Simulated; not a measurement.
# AlNH (quartet): correlated methods under varied settings

Aim: run AlNH (quartet) at one geometry under a spread of methods and options, and see what each costs and gives.

Method: the settings change from run to run; program: unnamed code, Gaussian basis.

23 further runs of the same task are left out: 5 for a known fault of the program, 8 that didn't finish, 10 set aside as unsound or not needed.

## Step 1: The system

The geometry is a PBE0/def2-TZVP stationary point (not a proven minimum).

3 atoms, charge 0, spin multiplicity 4.

Atoms are counted from 1 here; the program's logs count them from 0.

Bond lengths: Al1–N2 1.909 Å, N2–H3 1.029 Å. Angles: Al1–N2–H3 108.4°.

Coordinates:

```xyz
3
charge 0, multiplicity 4
Al    0.00000   -0.03189    0.68995
N     0.00000    0.12087   -1.21290
H     0.00000   -0.82612   -1.61427
```

## Step 2: MRCISD+Q(relaxed)(3,7)/6-31G*

Input file in.yaml:

```yaml
crystal:
  periodic: [false, false, false]
  atoms:
    - {symbol: Al, position_ang: [0.000000, -0.031887, 0.689947]}
    - {symbol: N, position_ang: [0.000000, 0.120874, -1.212902]}
    - {symbol: H, position_ang: [0.000000, -0.826124, -1.614269]}
basis:
  gaussian: {orbitals: "6-31G*"}
magnetization: {spin_polarized: false, initial_magnetization: 3}
hamiltonian: {pseudopotentials: {relativity: scalar}}
correlation: {method: fic_mrcisd_q_relaxed, electrons: outside_noble_gas, active_space: {window: {electrons: 3, orbitals: 7}, states: [{multiplicity: 4, weights: [1, 0.5]}]}}
```

Run with:

```sh
$ dft run in.yaml --threads 1 --pin off --events-out ev --progress --plain --max-ram 2393MiB
```

Log (excerpt; [...] marks lines left out):

```text
Functional definition: HF
  name "HF"
  cite "Fock, Z. Phys. 61, 126 (1930) doi:10.1007/BF01340294"
  parent pbe
[...]
606 factors; integrals over basis functions are off by at most 1.3e-7 eV
[...]
mean field -8088.07472437 eV, -297.2312638267 hartree, gradient 1.2e-6 eV, S^2 3.750000; 13 other end points of the search recorded, 0 dependent functions left out
reference -8088.07472437 eV, -297.2312638267 hartree; 12, 9 occupied and 24, 27 virtual orbitals, 606 factors
state -8088.14431648 eV, -297.2338212895 hartree
state -8087.98600831 eV, -297.2280035715 hartree
contracted CI cycle   1: correlation 0.00000000 eV, 0.0000000000 hartree, residual 1.99e1 eV
contracted CI cycle   2: correlation -4.48840689 eV, -0.1649459109 hartree, residual 3.00e0 eV
contracted CI cycle   3: correlation -4.64160508 eV, -0.1705758407 hartree, residual 1.05e0 eV
contracted CI cycle   4: correlation -4.66456879 eV, -0.1714197414 hartree, residual 4.47e-1 eV
contracted CI cycle   5: correlation -4.66982440 eV, -0.1716128812 hartree, residual 2.10e-1 eV
contracted CI cycle   6: correlation -4.67107499 eV, -0.1716588396 hartree, residual 1.06e-1 eV
contracted CI cycle   7: correlation -4.67133442 eV, -0.1716683737 hartree, residual 4.10e-2 eV
contracted CI cycle   8: correlation -4.67137026 eV, -0.1716696908 hartree, residual 1.36e-2 eV
contracted CI cycle   9: correlation -4.67137420 eV, -0.1716698354 hartree, residual 4.96e-3 eV
contracted CI cycle  10: correlation -4.67137476 eV, -0.1716698560 hartree, residual 1.89e-3 eV
contracted CI cycle  11: correlation -4.67137483 eV, -0.1716698587 hartree, residual 6.75e-4 eV
state -8088.14431648 eV, -297.2338212895 hartree; corrected -8093.19534251 eV, -297.4194430724 hartree
contracted CI cycle   1: correlation -0.00000000 eV, -0.0000000000 hartree, residual 1.99e1 eV
contracted CI cycle   2: correlation -4.52991120 eV, -0.1664711660 hartree, residual 2.91e0 eV
contracted CI cycle   3: correlation -4.68479742 eV, -0.1721631297 hartree, residual 9.37e-1 eV
contracted CI cycle   4: correlation -4.70502525 eV, -0.1729064889 hartree, residual 3.76e-1 eV
contracted CI cycle   5: correlation -4.70908089 eV, -0.1730555306 hartree, residual 1.84e-1 eV
contracted CI cycle   6: correlation -4.70993121 eV, -0.1730867796 hartree, residual 7.11e-2 eV
contracted CI cycle   7: correlation -4.71004743 eV, -0.1730910506 hartree, residual 2.75e-2 eV
contracted CI cycle   8: correlation -4.71006571 eV, -0.1730917223 hartree, residual 1.12e-2 eV
contracted CI cycle   9: correlation -4.71006921 eV, -0.1730918508 hartree, residual 4.86e-3 eV
contracted CI cycle  10: correlation -4.71006984 eV, -0.1730918739 hartree, residual 2.21e-3 eV
contracted CI cycle  11: correlation -4.71006998 eV, -0.1730918792 hartree, residual 1.18e-3 eV
state -8087.98600831 eV, -297.2280035715 hartree; corrected -8093.09580695 eV, -297.4157852082 hartree
Total energy: -8093.16216399 eV, -297.4182237843 hartree
Relativity: scalar
```

Run time: 18 s. Hardware: 1 thread of Intel Xeon at 2.50GHz, shared host.

From the report: 19 determinants; active occupations (of the averaged states) 1.00, 1.00, 0.66, 0.33, 0.00, 0.00, 0.00.

## Step 3: CCSDT(Q)/B on ROHF/STO-3G

Input file in.yaml:

```yaml
crystal:
  periodic: [false, false, false]
  atoms:
    - {symbol: Al, position_ang: [0.000000, -0.031887, 0.689947]}
    - {symbol: N, position_ang: [0.000000, 0.120874, -1.212902]}
    - {symbol: H, position_ang: [0.000000, -0.826124, -1.614269]}
basis:
  gaussian: {orbitals: STO-3G}
magnetization: {spin_polarized: false, initial_magnetization: 3}
correlation: {method: ccsdt_q_b, electrons: valence}
```

Same command.

Log:

```text
Functional definition: HF
  name "HF"
  cite "Fock, Z. Phys. 61, 126 (1930) doi:10.1007/BF01340294"
  parent pbe
  exchange = exact_x
  correlation = 0
242 factors; integrals over basis functions are off by at most 2.4e-8 eV
mean field evaluation 1: about -7975.8915 eV, gradient 6.3e0 eV
mean field evaluation 2: about -7975.9214 eV, gradient 6.3e0 eV
mean field evaluation 4: about -7976.2869 eV, gradient 1.5e0 eV
mean field evaluation 8: about -7976.4105 eV, gradient 8.1e-2 eV
mean field evaluation 16: about -7976.1642 eV, gradient 1.6e0 eV
mean field evaluation 32: about -7976.3247 eV, gradient 1.7e0 eV
mean field evaluation 64: about -7976.3336 eV, gradient 8.9e-2 eV
mean field evaluation 96: about -7972.1784 eV, gradient 1.5e-2 eV
mean field evaluation 128: about -7974.7321 eV, gradient 4.2e-2 eV
mean field evaluation 160: about -7974.7290 eV, gradient 1.7e-3 eV
mean field evaluation 192: about -7972.0470 eV, gradient 1.4e-1 eV
mean field -7976.41044876 eV, -293.1276773866 hartree, gradient 1.2e-6 eV, S^2 3.750000; 9 other end points of the search recorded, 0 dependent functions left out
mean field evaluation 224: about -7970.6581 eV, gradient 2.0e1 eV
mean field evaluation 256: about -7976.4987 eV, gradient 1.0e-2 eV
determinant -7976.41044876 eV, -293.1276773866 hartree, with singles and doubles -7978.04649340 eV, -293.1878009183 hartree
determinant -7976.33358107 eV, -293.1248525513 hartree, with singles and doubles -7977.95727810 eV, -293.1845223166 hartree
determinant -7974.72901995 eV, -293.0658860177 hartree, with singles and doubles -7976.06259820 eV, -293.1148941145 hartree
determinant -7974.32484174 eV, -293.0510327423 hartree, with singles and doubles -7975.51061311 eV, -293.0946090366 hartree
determinant -7976.41044876 eV, -293.1276773866 hartree, with singles and doubles -7978.04604337 eV, -293.1877843801 hartree
determinant -7976.33358107 eV, -293.1248525513 hartree, with singles and doubles -7977.95835614 eV, -293.1845619337 hartree
6 core orbitals not correlated: weight in the atoms' cores, before any rotation towards them, 1.000 or more for the frozen orbitals, at most 0.000 for the correlated occupied ones
reference -7976.41044876 eV, -293.1276773866 hartree; 6, 3 occupied and 3, 6 virtual orbitals, 242 factors
second order -1.03721492 eV of doubles, -0.05755663 eV of singles
cycle   1  -1.37340543 eV  change   -2.8e-1 eV  update   6.6e-2
cycle   2  -1.57300933 eV  change   -2.0e-1 eV  update   3.6e-2
cycle   3  -1.65865117 eV  change   -8.6e-2 eV  update   2.4e-2
cycle   4  -1.67387495 eV  change   -1.5e-2 eV  update   1.1e-2
cycle   5  -1.67369711 eV  change    1.8e-4 eV  update   4.9e-3
cycle   6  -1.67442984 eV  change   -7.3e-4 eV  update   2.1e-3
cycle   7  -1.67430675 eV  change    1.2e-4 eV  update   9.8e-4
cycle   8  -1.67445692 eV  change   -1.5e-4 eV  update   5.6e-4
cycle   9  -1.67487315 eV  change   -4.2e-4 eV  update   4.0e-4
cycle  10  -1.67448284 eV  change    3.9e-4 eV  update   2.9e-4
cycle  11  -1.67458952 eV  change   -1.1e-4 eV  update   1.9e-4
cycle  12  -1.67461626 eV  change   -2.7e-5 eV  update   9.1e-5
cycle  13  -1.67470080 eV  change   -8.5e-5 eV  update   4.3e-5
cycle  14  -1.67469707 eV  change    3.7e-6 eV  update   2.0e-5
cycle  15  -1.67468715 eV  change    9.9e-6 eV  update   1.0e-5
cycle  16  -1.67468518 eV  change    2.0e-6 eV  update   4.1e-6
cycle  17  -1.67468681 eV  change   -1.6e-6 eV  update   1.5e-6
cycle  18  -1.67468831 eV  change   -1.5e-6 eV  update   7.8e-7
cycle  19  -1.67468829 eV  change    2.5e-8 eV  update   4.3e-7
perturbative correction 0.00035330 eV, 0.0000129836 hartree
Total energy: -7978.08478374 eV, -293.1892080623 hartree
```

It took 4.1 s on 1 thread of Intel Xeon at 2.50GHz, shared host.

From the report: correlation -1.6743 eV; T1 0.038; largest double amplitude 0.10.

## Step 4: CASSCF(3,5)/6-31G

in.yaml, as its differences from that of step 3:

```diff
@@ -7,4 +7,6 @@
 basis:
-  gaussian: {orbitals: STO-3G}
+  gaussian: {orbitals: 6-31G}
 magnetization: {spin_polarized: false, initial_magnetization: 3}
-correlation: {method: ccsdt_q_b, electrons: valence}
+hamiltonian: {pseudopotentials: {relativity: scalar}}
+correlation: {active_space: {window: {electrons: 3, orbitals: 5}}}
+scf: {lower_state_search: full}
```

Launched as before.

Log (excerpt; [...] marks lines left out):

```text
Functional definition: HF
  name "HF"
  cite "Fock, Z. Phys. 61, 126 (1930) doi:10.1007/BF01340294"
  parent pbe
[...]
302 factors; integrals over basis functions are off by at most 2.8e-4 eV
[...]
mean field -8087.23150808 eV, -297.2002761996 hartree, gradient 1.7e-6 eV, S^2 3.750000; 19 other end points of the search recorded, 0 dependent functions left out
reference -8087.23150808 eV, -297.2002761996 hartree; 12, 9 occupied and 12, 15 virtual orbitals, 302 factors
state -8087.28164770 eV, -297.2021187966 hartree
Total energy: -8087.28164770 eV, -297.2021187966 hartree
Relativity: scalar
```

It took 3.3 s on 1 thread of Intel Xeon at 2.50GHz, shared host.

From the report: 10 determinants; active occupations 1.00, 1.00, 1.00, 0.00, 0.00.

## Step 5: MP2 on UHF/6-31G

Input file in.yaml:

```yaml
crystal:
  periodic: [false, false, false]
  atoms:
    - {symbol: Al, position_ang: [0.000000, -0.031887, 0.689947]}
    - {symbol: N, position_ang: [0.000000, 0.120874, -1.212902]}
    - {symbol: H, position_ang: [0.000000, -0.826124, -1.614269]}
basis:
  gaussian: {orbitals: 6-31G}
magnetization: {spin_polarized: true, initial_magnetization: 3}
correlation: {method: mp2, electrons: all}
```

Launched as before.

Log (excerpt; [...] marks lines left out):

```text
Functional definition: HF
  name "HF"
  cite "Fock, Z. Phys. 61, 126 (1930) doi:10.1007/BF01340294"
  parent pbe
[...]
302 factors; integrals over basis functions are off by at most 2.8e-4 eV
[...]
mean field -8075.83696692 eV, -296.7815345352 hartree, gradient 9.4e-6 eV, S^2 3.778556; 15 other end points of the search recorded, 0 dependent functions left out
reference -8075.83696692 eV, -296.7815345352 hartree; 12, 9 occupied and 12, 15 virtual orbitals, 302 factors
second order -2.75140455 eV of doubles, -0.00000000 eV of singles
Total energy: -8078.58837146 eV, -296.8826467874 hartree
```

Run time: 2 s. Hardware: 1 thread of Intel Xeon at 2.50GHz, shared host.

From the report: ⟨S²⟩ of the determinant 3.779 (pure quartet: 3.75).

(Part 1 of 2 ends here.)
